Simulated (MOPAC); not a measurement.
Input file for MOPAC: PM3 on C2H2 (SMILES C#C), a point of a bond scan (R = 3.830 Å).

```
PM3 1SCF PRECISE CHARGE=0 THREADS=1
C2H2

C     -0.00000000 1    -0.00000000 1    -0.59839536 1
C      0.00000000 1     0.00000000 1     3.23133494 1
H     -0.00000000 1    -0.00000000 1    -1.66106504 1
H      0.00000000 1     0.00000000 1     4.29400462 1
```

It printed:

```
*******************************************************************************
 **                                                                           **
 **                              MOPAC v23.2.5                                **
 **                                                                           **
 *******************************************************************************
 ** MOPAC's Digital Object Identifier: https://doi.org/10.5281/zenodo.6511958 **
 **                                                                           **
 ** Please cite the open-source release paper for use of this MOPAC version:  **
 ** J. E. Moussa and J. J. P. Stewart (2026)                                  **
 ** MOPAC: An open-source semiempirical molecular orbital program             **
 ** J. Open Source Softw., 11(119), 8025, https://doi.org/10.21105/joss.08025 **
 *******************************************************************************

                              PM3 CALCULATION RESULTS

 *******************************************************************************
 *  PM3        - The PM3 Hamiltonian to be used
 *
 *
 *
 *                 CHARGE ON SYSTEM = 0
 *
 *
 *
 *  PRECISE    - TIGHTER CRITERIA TO BE USED
 *  1SCF       - DO 1 SCF AND THEN STOP
 *  THREADS=1  - MULTI-THREADING NOT USED
 *  T=         - A TIME OF 172800.0 SECONDS REQUESTED
 *  DUMP=N     - RESTART FILE WRITTEN EVERY 7200.0 SECONDS REQUESTED
 *******************************************************************************
PM3 1SCF PRECISE CHARGE=0 THREADS=1
 C2H2

   ATOM   CHEMICAL          X               Y               Z
  NUMBER   SYMBOL      (ANGSTROMS)     (ANGSTROMS)     (ANGSTROMS)

     1       C         -0.00000000  *  -0.00000000  *  -0.59839536  *
     2       C          0.00000000  *   0.00000000  *   3.23133494  *
     3       H         -0.00000000  *  -0.00000000  *  -1.66106504  *
     4       H          0.00000000  *   0.00000000  *   4.29400462  *



          CARTESIAN COORDINATES

    NO.       ATOM           X           Y           Z

     1         C         -0.0000     -0.0000     -0.5984
     2         C          0.0000      0.0000      3.2313
     3         H         -0.0000     -0.0000     -1.6611
     4         H          0.0000      0.0000      4.2940

  H: (PM3): J. J. P. STEWART, J. COMP. CHEM. 10, 209 (1989).
  C: (PM3): J. J. P. STEWART, J. COMP. CHEM. 10, 209 (1989).

           Empirical Formula: C2 H2  =     4 atoms



      MOLECULAR POINT GROUP   :   D*h


      RHF CALCULATION, NO. OF DOUBLY OCCUPIED LEVELS = 5


 -------------------------------------------------------------------------------
 PM3 1SCF PRECISE CHARGE=0 THREADS=1
 C2H2



     1SCF WAS SPECIFIED, SO BFGS WAS NOT USED
     SCF FIELD WAS ACHIEVED


                              PM3 CALCULATION
                                                       MOPAC v23.2.5 Linux




          FINAL HEAT OF FORMATION =        379.14564 KCAL/MOL =    1586.34536 KJ/MOL


          COSMO AREA              =         95.57 SQUARE ANGSTROMS
          COSMO VOLUME            =         71.82 CUBIC ANGSTROMS

          IONIZATION POTENTIAL    =          5.618681 EV
          HOMO LUMO ENERGIES (EV) =         -5.619 -2.101
          NO. OF FILLED LEVELS    =          5
          MOLECULAR WEIGHT        =         26.0378         POINT GROUP:  D*h

          MOLECULAR DIMENSIONS (Angstroms)

            Atom       Atom       Distance
            H     4    H     3     5.95507
            H     4    H     3     0.00000
            C     1    C     2     0.00000


          SCF CALCULATIONS        =          1





   ATOM   CHEMICAL          X               Y               Z
  NUMBER   SYMBOL      (ANGSTROMS)     (ANGSTROMS)     (ANGSTROMS)

     1       C         -0.00000000  *  -0.00000000  *  -0.59839536  *
     2       C          0.00000000  *   0.00000000  *   3.23133494  *
     3       H         -0.00000000  *  -0.00000000  *  -1.66106504  *
     4       H          0.00000000  *   0.00000000  *   4.29400462  *

                             CARTESIAN COORDINATES

   1    C       -0.000000000    -0.000000000    -0.598395360
   2    C        0.000000000     0.000000000     3.231334940
   3    H       -0.000000000    -0.000000000    -1.661065040
   4    H        0.000000000     0.000000000     4.294004620


           Empirical Formula: C2 H2  =     4 atoms



      MOLECULAR POINT GROUP   :   D*h


                  EIGENVALUES
 -22.46372 -22.32563 -10.46068 -10.30932  -5.61868  -2.10082  -0.65919  -0.65087
   4.25284   4.27293


              NET ATOMIC CHARGES AND DIPOLE CONTRIBUTIONS

  ATOM NO.   TYPE          CHARGE      No. of ELECS.   s-Pop       p-Pop
    1          C           0.124305        3.8757     1.84143     2.03427
    2          C           0.124305        3.8757     1.84143     2.03427
    3          H          -0.124305        1.1243     1.12430
    4          H          -0.124305        1.1243     1.12430
 DIPOLE           X         Y         Z       TOTAL
 POINT-CHG.     0.000     0.000    -0.000     0.000
 HYBRID        -0.000    -0.000    -0.000     0.000
 SUM           -0.000    -0.000    -0.000     0.000


          ATOMIC ORBITAL ELECTRON POPULATIONS

     Atom    s        px        py        pz
    1  C   1.84143   1.00000   0.00000   1.03427
    2  C   1.84143   1.00000   0.00000   1.03427
    3  H   1.12430
    4  H   1.12430

 **********************
 *                    *
 * JOB ENDED NORMALLY *
 *                    *
 **********************




 == MOPAC DONE ==
```

The run finished.

Cost: around 0.010 core-seconds (rough).
